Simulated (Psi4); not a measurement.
# C2H2O (ethenone): BHLYP/aug-cc-pVDZ, part 2 of 2

Psi4 1.11. The steps go on from the part before.

## Step 3: The doublet anion, same level

Contents of job.json:

```json
{
 "schema_name": "qcschema_input",
 "schema_version": 1,
 "molecule": {
  "schema_name": "qcschema_molecule",
  "schema_version": 2,
  "symbols": ["C", "C", "O", "H", "H"],
  "geometry": [-0.68370291, 0.52723359, -0.51154886, 1.01157039, -0.81220429, 0.68502572, 2.51144602, -1.99744051, 1.7436503, -2.27541923, -0.41063749, -1.37779932, -0.46959694, 2.55377588, -0.6175625],
  "molecular_charge": -1,
  "molecular_multiplicity": 2,
  "fix_symmetry": "c1",
  "fix_com": true,
  "fix_orientation": true
 },
 "driver": "gradient",
 "model": {
  "method": "bhhlyp",
  "basis": "aug-cc-pVDZ"
 },
 "keywords": {
  "reference": "uks",
  "puream": true,
  "e_convergence": 1e-09,
  "d_convergence": 1e-08,
  "scf_type": "pk",
  "dft_radial_points": 99,
  "dft_spherical_points": 590,
  "maxiter": 200,
  "scf_properties": ["MAYER_INDICES", "QUADRUPOLE", "WIBERG_LOWDIN_INDICES"]
 }
}
```

Launch:

```
$ psi4 --qcschema job.json -n 1 --memory 1600MB
```

stdout:

```text
Psi4 1.11 release

gradient() will perform analytic gradient computation.

   => Loading Basis Set <=

    Name: AUG-CC-PVDZ
    Role: ORBITAL
    Keyword: BASIS

         ---------------------------------------------------------
                                   SCF
                              UKS Reference
                        1 Threads,   1525 MiB Core
         ---------------------------------------------------------

  ==> Geometry <==

    Molecular point group: c1
    Full point group: C1

    Geometry (in Bohr), charge = -1, multiplicity = 2:

       Center              X                  Y                   Z               Mass
    ------------   -----------------  -----------------  -----------------  -----------------
         C           -0.683702910000     0.527233590000    -0.511548860000    12.000000000000
         C            1.011570390000    -0.812204290000     0.685025720000    12.000000000000
         O            2.511446020000    -1.997440510000     1.743650300000    15.994914619570
         H           -2.275419230000    -0.410637490000    -1.377799320000     1.007825032230
         H           -0.469596940000     2.553775880000    -0.617562500000     1.007825032230

  Running in c1 symmetry.

  Rotational constants: A =      9.42146  B =      0.23211  C =      0.22657 [cm^-1]
  Rotational constants: A = 282448.23347  B =   6958.63149  C =   6792.27641 [MHz]
  Nuclear repulsion =   58.789494032139807

  Charge       = -1
  Multiplicity = 2
  Electrons    = 23
  Nalpha       = 12
  Nbeta        = 11

  ==> Algorithm <==

  SCF Algorithm Type is PK.
  DIIS enabled.
  MOM disabled.
  Fractional occupation disabled.
  Guess Type is SAD.
  Energy threshold   = 1.00e-09
  Density threshold  = 1.00e-08
  Integral threshold = 1.00e-12

  ==> Primary Basis <==

  Basis Set: AUG-CC-PVDZ
    Blend: AUG-CC-PVDZ
    Number of shells: 37
    Number of basis functions: 87
    Number of Cartesian functions: 93
    Spherical Harmonics?: true
    Max angular momentum: 2

  ==> DFT Potential <==

   => LibXC <=

    Version 7.1.2

   => Composite Functional: BHANDHLYP <=

    BHandHLYP Hyb-GGA Exchange-Correlation Functional

    Defined through Gaussian implementation.

    Deriv               =              1
    GGA                 =           TRUE
    Meta                =          FALSE

    Exchange Hybrid     =           TRUE
    MP2 Hybrid          =          FALSE

   => Exchange Functionals <=

    0.5000         Becke 88

   => Exact (HF) Exchange <=

    0.5000               HF

   => Correlation Functionals <=

    1.0000   Lee, Yang & Parr

   => LibXC Density Thresholds  <==

    XC_HYB_GGA_XC_BHANDHLYP:  1.00E-15

   => Molecular Quadrature <=

    Radial Scheme          =       TREUTLER
    Pruning Scheme         =           NONE
    Nuclear Scheme         =       TREUTLER

    Blocking Scheme        =         OCTREE
    BS radius alpha        =              1
    Pruning alpha          =              1
    Radial Points          =             99
    Spherical Points       =            590
    Total Points           =         283118
    Total Blocks           =           2103
    Max Points             =            256
    Max Functions          =             87
    Weights Tolerance      =       1.00E-15

  ==> Integral Setup <==

  Using in-core PK algorithm.
   Calculation information:
      Number of atoms:                   5
      Number of AO shells:              37
      Number of primitives:             89
      Number of atomic orbitals:        93
      Number of basis functions:        87

      Integral cutoff                 1.00e-12
      Number of threads:                 1

  Performing in-core PK
  Using 14657412 doubles for integral storage.
  We computed 247391 shell quartets total.
  Whereas there are 247456 unique shell quartets.

  ==> DiskJK: Disk-Based J/K Matrices <==

    J tasked:                  Yes
    K tasked:                  Yes
    wK tasked:                  No
    Memory [MiB]:              458
    Schwarz Cutoff:          1E-12

  Cached 100.0% of DFT collocation blocks in 0.670 [GiB].

  Minimum eigenvalue in the overlap matrix is 8.1243016302E-05.
  Reciprocal condition number of the overlap matrix is 1.0268890150E-05.
    Using symmetric orthogonalization.

  ==> Pre-Iterations <==

  SCF Guess: Superposition of Atomic Densities via on-the-fly atomic UHF (no occupation information).

   -------------------------
    Irrep   Nso     Nmo
   -------------------------
     A         87      87
   -------------------------
    Total      87      87
   -------------------------

  ==> Iterations <==

                        Total Energy        Delta E     RMS |[F,P]|

   @UKS iter SAD:  -151.83679982474021   -1.51837e+02   0.00000e+00
   @UKS iter   1:  -152.19131159386322   -3.54512e-01   8.29296e-03 DIIS/ADIIS
   @UKS iter   2:  -151.52500327758662    6.66308e-01   1.25096e-02 DIIS/ADIIS
   @UKS iter   3:  -152.44865926101340   -9.23656e-01   2.46955e-03 DIIS/ADIIS
   @UKS iter   4:  -152.47642165989316   -2.77624e-02   1.13878e-03 DIIS/ADIIS
   @UKS iter   5:  -152.48465298118919   -8.23132e-03   3.52198e-04 DIIS/ADIIS
   @UKS iter   6:  -152.48627474523869   -1.62176e-03   3.27506e-04 DIIS/ADIIS
   @UKS iter   7:  -152.48778264920708   -1.50790e-03   3.66521e-04 DIIS/ADIIS
   @UKS iter   8:  -152.48930947885134   -1.52683e-03   3.66657e-04 DIIS/ADIIS
   @UKS iter   9:  -152.49205261222312   -2.74313e-03   3.18881e-04 DIIS/ADIIS
   @UKS iter  10:  -152.49442453366217   -2.37192e-03   1.18893e-04 DIIS/ADIIS
   @UKS iter  11:  -152.49466249383119   -2.37960e-04   1.04800e-05 DIIS
   @UKS iter  12:  -152.49466537315752   -2.87933e-06   1.39170e-05 DIIS
   @UKS iter  13:  -152.49466548651071   -1.13353e-07   4.24905e-06 DIIS
   @UKS iter  14:  -152.49466722393933   -1.73743e-06   2.49140e-06 DIIS
   @UKS iter  15:  -152.49466725399049   -3.00512e-08   2.24631e-06 DIIS
   @UKS iter  16:  -152.49466730650903   -5.25185e-08   1.30070e-06 DIIS
   @UKS iter  17:  -152.49466732032272   -1.38137e-08   5.45942e-07 DIIS
   @UKS iter  18:  -152.49466733250256   -1.21798e-08   2.21207e-07 DIIS
   @UKS iter  19:  -152.49466733462313   -2.12057e-09   2.18739e-07 DIIS
   @UKS iter  20:  -152.49466733515723   -5.34101e-10   2.12942e-07 DIIS
   @UKS iter  21:  -152.49466733935370   -4.19647e-09   2.27649e-07 DIIS
   @UKS iter  22:  -152.49466733139073    7.96297e-09   2.06517e-07 DIIS
   @UKS iter  23:  -152.49466730107602    3.03147e-08   1.37688e-07 DIIS
   @UKS iter  24:  -152.49466729059762    1.04784e-08   4.13259e-08 DIIS
   @UKS iter  25:  -152.49466729068050   -8.28777e-11   1.70905e-08 DIIS
   @UKS iter  26:  -152.49466729070852   -2.80238e-11   7.06539e-09 DIIS
  Energy and wave function converged.

  ==> Post-Iterations <==

   Electrons on quadrature grid:
      Nalpha   =   12.0003840392 ; deviation = 3.840e-04
      Nbeta    =   11.0000001467 ; deviation = 1.467e-07
      Ntotal   =   23.0003841860 ; deviation = 3.842e-04

   @Spin Contamination Metric:   8.427785767E-04
   @S^2 Expected:                7.500000000E-01
   @S^2 Observed:                7.508427786E-01
   @S   Expected:                5.000000000E-01
   @S   Observed:                5.000000000E-01

    Orbital Energies [Eh]
    ---------------------

    Alpha Occupied:

       1A    -19.617014     2A    -10.574152     3A    -10.454060
       4A     -1.125026     5A     -0.743901     6A     -0.490306
       7A     -0.424402     8A     -0.419937     9A     -0.391490
      10A     -0.331203    11A     -0.152759    12A      0.062132

    Alpha Virtual:

      13A      0.099893    14A      0.138425    15A      0.143730
      16A      0.191113    17A      0.194330    18A      0.205407
      19A      0.205963    20A      0.227112    21A      0.254114
[... 21 lines of this table left out ...]
      85A      3.679989    86A      3.798020    87A      4.063960

    Beta Occupied:

       1A    -19.615990     2A    -10.571389     3A    -10.454395
       4A     -1.122275     5A     -0.738516     6A     -0.486921
       7A     -0.422537     8A     -0.409625     9A     -0.389327
      10A     -0.326300    11A     -0.152411

    Beta Virtual:

      12A      0.113543    13A      0.130181    14A      0.143395
      15A      0.165068    16A      0.183852    17A      0.200493
      18A      0.201722    19A      0.204690    20A      0.225739
[... 21 lines of this table left out ...]
      84A      3.537060    85A      3.680407    86A      3.801229
      87A      4.065183

    Final Occupation by Irrep:
              A
    DOCC [    11 ]
    SOCC [     1 ]
    NA   [    12 ]
    NB   [    11 ]

  @UKS Final Energy:  -152.49466729070852

   => Energetics <=

    Nuclear Repulsion Energy =             58.7894940321398067
    One-Electron Energy =                -325.6733822390663136
    Two-Electron Energy =                 124.8650792362416269
    DFT Exchange-Correlation Energy =     -10.4758583200236632
    Empirical Dispersion Energy =           0.0000000000000000
    VV10 Nonlocal Energy =                  0.0000000000000000
    Total Energy =                       -152.4946672907085201

  UHF NO Occupations:
  HONO-2 :   10  A 1.9999263
  HONO-1 :   11  A 1.9997272
  HONO-0 :   12  A 1.0000000
  LUNO+0 :   13  A 0.0002728
  LUNO+1 :   14  A 0.0000737
  LUNO+2 :   15  A 0.0000413
  LUNO+3 :   16  A 0.0000187

Computation Completed

Properties will be evaluated at   0.000000,   0.000000,   0.000000 [a0]

Properties computed using the SCF density matrix

 Multipole Moments:

 ------------------------------------------------------------------------------------
     Multipole            Electronic (a.u.)      Nuclear  (a.u.)        Total (a.u.)
 ------------------------------------------------------------------------------------

 L = 1.  Multiply by 2.5417464519 to convert [e a0] to [Debye]
 Dipole X            :        -18.2736228           19.3137569            1.0401340
 Dipole Y            :         14.7350250          -15.5462099           -0.8111849
 Dipole Z            :        -12.2314076           12.9947017            0.7632941
 Magnitude           :                                                    1.5239809

 L = 2.  Multiply by 1.3450342976 to convert [e a0^2] to [Debye ang]
 Quadrupole XX       :       -100.4503033           64.8012888          -35.6490145
 Quadrupole XY       :         42.3076703          -47.4890228           -5.1813525
 Quadrupole XZ       :        -51.0122405           44.7139405           -6.2983000
[... 5 lines of this table left out ...]
 Traceless ZZ        :         23.2140576          -15.6866460            7.5274117

 ------------------------------------------------------------------------------------

  Mayer Bond Indices:

  Total Bond Index:
  Irrep: 1 Size: 5 x 5

                 1                   2                   3                   4                   5

    1     0.00000000000000     0.58229364519374    -0.15303866686325    -3.10261646178381    -3.10797514726422
    2     0.58229364519374     0.00000000000000     2.14311936055266     0.84709409257984     0.84831540370673
    3    -0.15303866686325     2.14311936055266     0.00000000000000     0.06822060905036     0.06829311872278
    4    -3.10261646178381     0.84709409257984     0.06822060905036     0.00000000000000     2.00068834525628
    5    -3.10797514726422     0.84831540370673     0.06829311872278     2.00068834525628     0.00000000000000

  Alpha Contribution:
  Irrep: 1 Size: 5 x 5

                 1                   2                   3                   4                   5

    1     0.00000000000000    -0.25062295571925    -0.13437333012276    -3.52034126272594    -3.52573344174019
    2    -0.25062295571925     0.00000000000000     1.05761400110176     0.81487073656759     0.81608914042092
    3    -0.13437333012276     1.05761400110176     0.00000000000000     0.06402051634108     0.06409024543428
    4    -3.52034126272594     0.81487073656759     0.06402051634108     0.00000000000000     2.11086536858090
    5    -3.52573344174019     0.81608914042092     0.06409024543428     2.11086536858090     0.00000000000000

  Beta Contribution:
  Irrep: 1 Size: 5 x 5

                 1                   2                   3                   4                   5

    1     0.00000000000000     0.83291660091299    -0.01866533674049     0.41772480094214     0.41775829447597
    2     0.83291660091299     0.00000000000000     1.08550535945089     0.03222335601225     0.03222626328580
    3    -0.01866533674049     1.08550535945089     0.00000000000000     0.00420009270929     0.00420287328850
    4     0.41772480094214     0.03222335601225     0.00420009270929     0.00000000000000    -0.11017702332462
    5     0.41775829447597     0.03222626328580     0.00420287328850    -0.11017702332462     0.00000000000000

  Atomic Valences:

 #  #
 Irrep: 1
      1:   -5.781336630717536
      2:    4.420822502032956
      3:    2.126594421462550
      4:   -0.186613414897328
      5:   -0.190678279578431

  Wiberg Bond Indices using Orthogonal Lowdin Orbitals:

  Total Bond Index:
  Irrep: 1 Size: 5 x 5

                 1                   2                   3                   4                   5

    1     0.00000000000000     2.12488157824774     0.47097260743115     1.05315985531855     1.05322191411321
    2     2.12488157824774     0.00000000000000     3.02341564385128     0.43718183603006     0.43726735899169
    3     0.47097260743115     3.02341564385128     0.00000000000000     0.06640082170382     0.06642718478058
    4     1.05315985531855     0.43718183603006     0.06640082170382     0.00000000000000     0.33540282146232
    5     1.05322191411321     0.43726735899169     0.06642718478058     0.33540282146232     0.00000000000000

  Alpha Contribution:
  Irrep: 1 Size: 5 x 5

                 1                   2                   3                   4                   5

    1     0.00000000000000     1.10128252495402     0.23820880538646     0.58363387100018     0.58372507391713
    2     1.10128252495402     0.00000000000000     1.49858935344248     0.26366270750125     0.26375378585614
    3     0.23820880538646     1.49858935344248     0.00000000000000     0.04575060954518     0.04577695418094
    4     0.58363387100018     0.26366270750125     0.04575060954518     0.00000000000000     0.25105932204327
    5     0.58372507391713     0.26375378585614     0.04577695418094     0.25105932204327     0.00000000000000

  Beta Contribution:
  Irrep: 1 Size: 5 x 5

                 1                   2                   3                   4                   5

    1     0.00000000000000     1.02359905329371     0.23276380204469     0.46952598431837     0.46949684019609
    2     1.02359905329371     0.00000000000000     1.52482629040880     0.17351912852880     0.17351357313554
    3     0.23276380204469     1.52482629040880     0.00000000000000     0.02065021215864     0.02065023059963
    4     0.46952598431837     0.17351912852880     0.02065021215864     0.00000000000000     0.08434349941905
    5     0.46949684019609     0.17351357313554     0.02065023059963     0.08434349941905     0.00000000000000

  Atomic Valences:

 #  #
 Irrep: 1
      1:    4.702235955110645
      2:    6.022746417120763
      3:    3.627216257766818
      4:    1.892145334514741
      5:    1.892319279347792

	total time  =         55 seconds =       0.92 minutes

         ------------------------------------------------------------
                                   SCF GRAD
         ------------------------------------------------------------

  ==> Geometry <==

    Molecular point group: c1
    Full point group: C1

    Geometry (in Bohr), charge = -1, multiplicity = 2:

       Center              X                  Y                   Z               Mass
    ------------   -----------------  -----------------  -----------------  -----------------
         C           -0.683702910000     0.527233590000    -0.511548860000    12.000000000000
         C            1.011570390000    -0.812204290000     0.685025720000    12.000000000000
         O            2.511446020000    -1.997440510000     1.743650300000    15.994914619570
         H           -2.275419230000    -0.410637490000    -1.377799320000     1.007825032230
         H           -0.469596940000     2.553775880000    -0.617562500000     1.007825032230

  Nuclear repulsion =   58.789494032139807

  ==> Basis Set <==

  Basis Set: AUG-CC-PVDZ
    Blend: AUG-CC-PVDZ
    Number of shells: 37
    Number of basis functions: 87
    Number of Cartesian functions: 93
    Spherical Harmonics?: true
    Max angular momentum: 2

  ==> DirectJKGrad: Integral-Direct SCF Gradients <==

    Gradient:                    1
    J tasked:                  Yes
    K tasked:                  Yes
    wK tasked:                  No
    Integrals threads:           1
    Schwarz Cutoff:          1E-12

  ==> DFT Potential <==

   => LibXC <=

    Version 7.1.2

   => Composite Functional: BHANDHLYP <=

    BHandHLYP Hyb-GGA Exchange-Correlation Functional

    Defined through Gaussian implementation.

    Deriv               =              1
    GGA                 =           TRUE
    Meta                =          FALSE

    Exchange Hybrid     =           TRUE
    MP2 Hybrid          =          FALSE

   => Exchange Functionals <=

    0.5000         Becke 88

   => Exact (HF) Exchange <=

    0.5000               HF

   => Correlation Functionals <=

    1.0000   Lee, Yang & Parr

   => LibXC Density Thresholds  <==

    XC_HYB_GGA_XC_BHANDHLYP:  1.00E-15

   => Molecular Quadrature <=

    Radial Scheme          =       TREUTLER
    Pruning Scheme         =           NONE
    Nuclear Scheme         =       TREUTLER

    Blocking Scheme        =         OCTREE
    BS radius alpha        =              1
    Pruning alpha          =              1
    Radial Points          =             99
    Spherical Points       =            590
    Total Points           =         283118
    Total Blocks           =           2103
    Max Points             =            256
    Max Functions          =             87
    Weights Tolerance      =       1.00E-15

  -Total Gradient:
     Atom            X                  Y                   Z
    ------   -----------------  -----------------  -----------------
       1       -0.008291026550     0.006500160031    -0.005849393749
       2        0.021969831028    -0.017337305997     0.015507127708
       3       -0.019531828966     0.015425571169    -0.013786057874
       4        0.006173816228     0.003025120580     0.003432585397
       5       -0.000317235422    -0.007616228101     0.000698233367

	total time  =          9 seconds =       0.15 minutes

    Psi4 run time: 0:01:03.76
```

The result, in JSON:

```text
{
 "driver": "gradient",
 "model": {
  "method": "bhhlyp",
  "basis": "aug-cc-pVDZ"
 },
 "success": true,
 "return_result": [-0.008291026550265528, 0.006500160030746549, -0.005849393748561742, 0.021969831027778025, -0.01733730599700578, 0.015507127707945129, -0.019531828966147913, 0.01542557116944715, -0.013786057873673346, 0.00617381622766764, 0.0030251205795316597, 0.0034325853972427163, -0.00031723542150581194, -0.007616228101491908, 0.0006982333670899239],
 "properties": {
  "calcinfo_nbasis": 87,
  "calcinfo_nmo": 87,
  "calcinfo_nalpha": 12,
  "calcinfo_nbeta": 11,
  "calcinfo_natom": 5,
  "nuclear_repulsion_energy": 58.78949403213981,
  "return_energy": -152.49466729070852,
  "return_gradient": [-0.008291026550265528, 0.006500160030746549, -0.005849393748561742, 0.021969831027778025, -0.01733730599700578, 0.015507127707945129, -0.019531828966147913, 0.01542557116944715, -0.013786057873673346, 0.00617381622766764, 0.0030251205795316597, 0.0034325853972427163, -0.00031723542150581194, -0.007616228101491908, 0.0006982333670899239],
  "scf_one_electron_energy": -325.6733822390663,
  "scf_two_electron_energy": 124.86507923624163,
  "scf_xc_energy": -10.475858320023663,
  "scf_dipole_moment": [1.0401340351412003, -0.8111849034814611, 0.7632940984517127],
  "scf_total_energy": -152.49466729070852,
  "scf_total_gradient": [-0.008291026550265528, 0.006500160030746549, -0.005849393748561742, 0.021969831027778025, -0.01733730599700578, 0.015507127707945129, -0.019531828966147913, 0.01542557116944715, -0.013786057873673346, 0.00617381622766764, 0.0030251205795316597, 0.0034325853972427163, -0.00031723542150581194, -0.007616228101491908, 0.0006982333670899239],
  "scf_iterations": 26
 }
}
```

Wall time 66 s (1 thread of AMD EPYC 7R43 (Zen 3), shared host); peak memory 1 GiB.

## Step 4: Results

What follows sums up all 2 parts.

Level: BHLYP/aug-cc-pVDZ.

| quantity | value |
| --- | --- |
| singlet C2H2O: total energy | -152.53258 Eh |
| singlet C2H2O: dipole moment | 1.62 D |
| singlet C2H2O: HOMO energy | -8.26 eV |
| singlet C2H2O: LUMO energy | 0.16 eV |
| singlet C2H2O: HOMO–LUMO gap | 8.42 eV |
| singlet C2H2O: largest force on an atom | 0.494 eV/Å |
| doublet anion: total energy | -152.49467 Eh |
| doublet anion: HOMO energy (highest over α and β) | 1.69 eV |
| doublet anion: LUMO energy (lowest over α and β) | 2.72 eV |
| doublet anion: ⟨S²⟩ | 0.751 |
| doublet anion: largest force on an atom | 1.645 eV/Å |
| vertical electron affinity (to the doublet anion) | -1.032 eV |

In words: The anion lies 1.03 eV (100 kJ/mol) above the neutral: the electron isn't bound at this level, and such a value depends on the basis. The largest force (singlet C2H2O) is 0.49 eV/Å: the shape isn't a stationary point for this species at this level. At BHLYP/aug-cc-pVDZ: Experiment gives 1.42 D for the dipole moment (NIST CCCBDB), so the computed value is 0.20 D (14 %) too high. The HOMO (doublet anion) lies at positive energy, 1.69 eV; only total energies tell whether the electron is bound.
